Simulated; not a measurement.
A calculation on rock-salt YN returned lattice constant a 4.820 Å, bulk modulus 182 GPa.

For reference: lattice constant a 4.877 Å (measured, temperature not stated, not corrected to a static lattice; as tabulated in Soto et al. (2007), arXiv:cond-mat/0703568).

**Question.** Which level of theory produced these numbers?
(A) r²SCAN
(B) Hartree–Fock
(C) PBEsol
(D) LDA

**Answer.** D, LDA

The others give: r²SCAN 4.896 Å, 170 GPa; Hartree–Fock 4.961 Å, 171 GPa; PBEsol 4.856 Å, 171 GPa.

Unless a cell is named, each level is at its own relaxed cell (Hartree–Fock 15.27, LDA 14.00, PBEsol 14.32, r²SCAN 14.67 Å³/atom).

The program's density-functional and Hartree–Fock values are scalar-relativistic unless marked +SOC, with PAW data made under PBE.
